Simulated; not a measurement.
# AlH₄ (doublet): wave-function methods side by side at distance Al1–H5 = 2.207 Å, 6-31G, part 2 of 2

Gaussian basis; 6-31G, core rule «outside noble gas», up to 5 orbitals frozen. Earlier steps stand in the parts before.

## 13. CASSCF and MRCISD+Q, 7 electrons in 8 orbitals

in.yaml reads:

```yaml
crystal:
  periodic: [false, false, false]
  atoms:
    - {symbol: Al, position_ang: [-0.069801, 0.017340, -0.131940]}
    - {symbol: H, position_ang: [0.438788, 0.018995, 1.986600]}
    - {symbol: H, position_ang: [-0.327000, 0.008287, 1.957217]}
    - {symbol: H, position_ang: [0.723367, 1.400503, -0.187969]}
    - {symbol: H, position_ang: [1.033338, -1.891970, -0.223958]}
basis:
  gaussian: {orbitals: 6-31G}
magnetization: {spin_polarized: false, initial_magnetization: 1}
correlation: {method: fic_mrcisd_q, electrons: outside_noble_gas, active_space: {window: {electrons: 7, orbitals: 8}, shells: [{species: Al, l: s, shell: 3}, {species: Al, l: p, shell: 3}, {species: H, l: s, shell: 1}]}}
```

On the command line:

```
$ dft run in.yaml --threads 1 --pin off --events-out ev --progress --plain --max-ram 2393MiB
```

Output, cut to the lines that bear on the results:

```text
Functional definition: HF
  name "HF"
  cite "Fock, Z. Phys. 61, 126 (1930) doi:10.1007/BF01340294"
  parent pbe
[...]
462 factors; integrals over basis functions are off by at most 8.6e-8 eV
[...]
mean field -6641.28714196 eV, -244.0628008409 hartree, gradient 2.6e-6 eV, S^2 0.750000; 0 other end points of the search recorded, 0 dependent functions left out
reference -6641.28714196 eV, -244.0628008409 hartree; 9, 8 occupied and 12, 13 virtual orbitals, 462 factors
state -6643.09299682 eV, -244.1291647830 hartree
contracted CI cycle   1: correlation 0.00000000 eV, 0.0000000000 hartree, residual 4.29e0 eV
contracted CI cycle   2: correlation -0.40914939 eV, -0.0150359626 hartree, residual 1.06e0 eV
contracted CI cycle   3: correlation -0.43201994 eV, -0.0158764401 hartree, residual 2.63e-1 eV
contracted CI cycle   4: correlation -0.43333598 eV, -0.0159248036 hartree, residual 7.55e-2 eV
contracted CI cycle   5: correlation -0.43344589 eV, -0.0159288425 hartree, residual 1.85e-2 eV
contracted CI cycle   6: correlation -0.43345310 eV, -0.0159291078 hartree, residual 5.06e-3 eV
contracted CI cycle   7: correlation -0.43345366 eV, -0.0159291282 hartree, residual 1.40e-3 eV
contracted CI cycle   8: correlation -0.43345370 eV, -0.0159291296 hartree, residual 4.16e-4 eV
state -6643.09299682 eV, -244.1291647830 hartree; corrected -6643.53207397 eV, -244.1453005706 hartree
Total energy: -6643.53207397 eV, -244.1453005706 hartree
Checks for a lower state left out: starts, orbital_swaps
```

Wall time 2 s (1 thread of Arm Neoverse V2, shared host); peak memory 0.25 GiB.

From the report: 3,920 determinants; active occupations 1.98, 1.97, 1.92, 1.00, 0.08, 0.03, 0.02, 0.01.

## 14. CASSCF and NEVPT2, 7 electrons in 8 orbitals

in.yaml: that of step 13 with these lines changed.

```diff
@@ -11,2 +11,2 @@
 magnetization: {spin_polarized: false, initial_magnetization: 1}
-correlation: {method: fic_mrcisd_q, electrons: outside_noble_gas, active_space: {window: {electrons: 7, orbitals: 8}, shells: [{species: Al, l: s, shell: 3}, {species: Al, l: p, shell: 3}, {species: H, l: s, shell: 1}]}}
+correlation: {method: sc_nevpt2, electrons: outside_noble_gas, active_space: {window: {electrons: 7, orbitals: 8}, shells: [{species: Al, l: s, shell: 3}, {species: Al, l: p, shell: 3}, {species: H, l: s, shell: 1}]}}
```

Launched as before.

Output:

```text
Functional definition: HF
  name "HF"
  cite "Fock, Z. Phys. 61, 126 (1930) doi:10.1007/BF01340294"
  parent pbe
  exchange = exact_x
  correlation = 0
462 factors; integrals over basis functions are off by at most 8.6e-8 eV
mean field evaluation 1: about -6640.4728 eV, gradient 8.9e0 eV
mean field evaluation 2: about -6640.4734 eV, gradient 8.9e0 eV
mean field evaluation 4: about -6641.2701 eV, gradient 7.5e-1 eV
mean field evaluation 8: about -6641.2871 eV, gradient 6.0e-3 eV
mean field -6641.28714196 eV, -244.0628008409 hartree, gradient 2.6e-6 eV, S^2 0.750000; 0 other end points of the search recorded, 0 dependent functions left out
reference -6641.28714196 eV, -244.0628008409 hartree; 9, 8 occupied and 12, 13 virtual orbitals, 462 factors
state -6643.09299682 eV, -244.1291647830 hartree
state -6643.09299682 eV, -244.1291647830 hartree; corrected -6643.39096121 eV, -244.1401147725 hartree
Total energy: -6643.39096121 eV, -244.1401147725 hartree
Checks for a lower state left out: starts, orbital_swaps
```

Wall time 1.4 s (1 thread of Arm Neoverse V2, shared host).

From the report: 3,920 determinants; active occupations 1.98, 1.97, 1.92, 1.00, 0.08, 0.03, 0.02, 0.01.

## 15. Full CI

in.yaml: that of step 14 with these lines changed.

```diff
@@ -11,2 +11,2 @@
 magnetization: {spin_polarized: false, initial_magnetization: 1}
-correlation: {method: sc_nevpt2, electrons: outside_noble_gas, active_space: {window: {electrons: 7, orbitals: 8}, shells: [{species: Al, l: s, shell: 3}, {species: Al, l: p, shell: 3}, {species: H, l: s, shell: 1}]}}
+correlation: {method: fci, electrons: outside_noble_gas}
```

The command is unchanged.

Output:

```text
Functional definition: HF
  name "HF"
  cite "Fock, Z. Phys. 61, 126 (1930) doi:10.1007/BF01340294"
  parent pbe
  exchange = exact_x
  correlation = 0
462 factors; integrals over basis functions are off by at most 8.6e-8 eV
mean field evaluation 1: about -6640.4728 eV, gradient 8.9e0 eV
mean field evaluation 2: about -6640.4734 eV, gradient 8.9e0 eV
mean field evaluation 4: about -6641.2701 eV, gradient 7.5e-1 eV
mean field evaluation 8: about -6641.2871 eV, gradient 6.0e-3 eV
mean field -6641.28714196 eV, -244.0628008409 hartree, gradient 2.6e-6 eV, S^2 0.750000; 0 other end points of the search recorded, 0 dependent functions left out
mean field evaluation 16: about -6641.3010 eV, gradient 8.6e-1 eV
mean field evaluation 32: about -6641.3321 eV, gradient 9.4e-2 eV
5 core orbitals not correlated: weight in the atoms' cores, before any rotation towards them, 1.000 or more for the frozen orbitals, at most 0.000 for the correlated occupied ones
reference -6641.28714196 eV, -244.0628008409 hartree; 4, 3 occupied and 12, 13 virtual orbitals, 462 factors
state -6643.54157291 eV, -244.1456496503 hartree
Total energy: -6643.54157291 eV, -244.1456496503 hartree
```

Wall time 3.8 s (1 thread of Arm Neoverse V2, shared host).

From the report: 1,019,200 determinants, symmetry A.

## 16. Natural occupations

Natural occupations of the FCI state about the gap (report; correlated orbitals 1 to 10): 1.970, 1.961, 1.908, 0.998, 0.079, 0.027, 0.023, 0.014, 0.005, 0.004. The count of effectively unpaired electrons, Σ n²(2 − n)², is 1.07; a single determinant of this spin has 1.

## 17. All levels against the top one

The yardstick is full CI for this spin, exact in this basis with these frozen cores. Rows without a time come out of other runs: HF, MP2 and CCSD of CCSD(T), CCSDT of CCSDT(Q), CASSCF and MRCISD of the multireference runs.

Differences are taken before rounding.

| method | energy from the lowest RHF (meV) | from FCI (meV) | time |
| --- | --- | --- | --- |
| RHF | 0.0 | +2254.5 |  |
| UHF | -45.1 | +2209.4 |  |
| RMP2 | -1464.2 | +790.3 |  |
| UMP2 | -1440.6 | +813.9 |  |
| CISD | -2110.7 | +143.8 | 0.18 s |
| RCCSD | -2206.7 | +47.7 |  |
| UCCSD | -2209.2 | +45.3 |  |
| RCCSD(T) | -2237.1 | +17.4 | 0.27 s |
| UCCSD(T) | -2237.0 | +17.5 | 0.33 s |
| BCCD(T) | -2237.0 | +17.4 | 0.3 s |
| RCCSDT | -2253.5 | +1.0 |  |
| UCCSDT | -2253.5 | +0.9 |  |
| RCCSDT(Q) | -2254.2 | +0.3 | 0.81 s |
| UCCSDT(Q) | -2254.4 | +0.1 | 0.99 s |
| RCCSDTQ | -2254.5 | 0.0 | 7.5 s |
| UCCSDTQ | -2254.6 | -0.1 | 9 s |
| CASSCF pair | -684.2 | +1570.2 |  |
| NEVPT2 pair | -1740.5 | +514.0 | 0.15 s |
| MRCISD pair | -2192.7 | +61.8 |  |
| MRCISD+Q pair | -2261.5 | -7.0 | 0.24 s |
| CASSCF valence | -1805.9 | +448.6 |  |
| NEVPT2 valence | -2103.9 | +150.6 | 1.4 s |
| MRCISD valence | -2239.4 | +15.1 |  |
| MRCISD+Q valence | -2245.0 | +9.5 | 2 s |
| FCI | -2254.5 | 0 | 3.8 s |

Among the levels timed on like hardware and quicker than the yardstick, those that no quicker one beats, quickest first: NEVPT2 pair (0.15 s, +514.0 meV); CISD (0.18 s, +143.8 meV); MRCISD+Q pair (0.24 s, -7.0 meV); RCCSDT(Q) (0.81 s, +0.3 meV); UCCSDT(Q) (0.99 s, +0.1 meV). Runs this short are mostly start-up, so their order is noise.

## 18. What came out

What follows sums up all 2 parts.

| quantity | value |
| --- | --- |
| FCI below the RHF energy | -2.2545 eV |
| RMP2 from FCI | +790.3 meV |
| UMP2 from FCI | +813.9 meV |
| RCCSD from FCI | +47.7 meV |
| RCCSD(T) from FCI | +17.4 meV |
| UCCSD(T) from FCI | +17.5 meV |
| RCCSDT(Q) from FCI | +0.3 meV |
| UCCSDT(Q) from FCI | +0.1 meV |
| NEVPT2 pair from FCI | +514.0 meV |
| MRCISD+Q pair from FCI | -7.0 meV |
| NEVPT2 valence from FCI | +150.6 meV |
| levels within 1 kcal/mol (43 meV) | RCCSD(T), UCCSD(T), BCCD(T), RCCSDT, UCCSDT, RCCSDT(Q), UCCSDT(Q), RCCSDTQ, UCCSDTQ, MRCISD+Q pair, MRCISD valence, MRCISD+Q valence |
| T1 diagnostic | 0.023 |
| effectively unpaired electrons | 1.07 |

What this shows: RCCSD(T) lands +17.4 meV from the yardstick (0.8 % of the correlation energy). MRCISD+Q pair falls below full CI: the +Q correction isn't variational, and the cores differ from full CI's. One determinant dominates. Of the multireference levels listed MRCISD+Q pair comes nearest in total energy (-7.0 meV), which doesn't show that its space is the better one. These misses are within one basis, not against nature; the frozen cores of restricted and unrestricted runs differ, which can shift their rows.
